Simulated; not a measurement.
EuO (rock salt, Fm-3m), plane-wave PAW PBEsol, all energies at zero smearing, with the estimated change up to a 700 eV cutoff added, with one set of potentials and settings (totals compare only within such a set). Cell of 2 atoms (1 O, 1 Eu): -9228.583 eV.

```
element                                reference phase  E (eV/atom)
-------  ---------------------------------------------  -----------
O            C2/m, 4 atoms in the cell, spin-polarised    -558.3554
Eu       P6_3/mmc, 2 atoms in the cell, spin-polarised   -8664.4354
```

Formation energy per atom, worked out: (-9228.583 − 1×(-558.3554) − 1×(-8664.4354))/2 = -2.896 eV/atom (-279 kJ per mol of atoms), at 0 K, without zero-point energy or fitted corrections.

Measured, for comparison: ΔH_f (eV/atom) -3.06 [room temperature; 298 K; as given in Amanda Wang, Ryan Kingsbury, Matthew McDermott et al., Scientific Reports (2021), doi:10.1038/s41598-021-94550-5] against -2.90. The calculation is for a static lattice.

Symmetry was held in the PBEsol relaxation. Magnetic state: ferromagnetic, chosen from 3 collinear starts compared on coarse meshes (ties went to the first, and starts can fall back to one state), not a proven ground state. Textbook magnetic order: ferromagnetic. Caveat: open 4f shells can settle in a state that is not the lowest. No Hubbard U is applied. The references are the lowest solids computed at this level, not always the standard phases (solids in place of the gases). Scalar-relativistic: spin–orbit coupling is off unless named, which matters more the heavier the elements.

Potentials: the later of the program's two PAW sets.
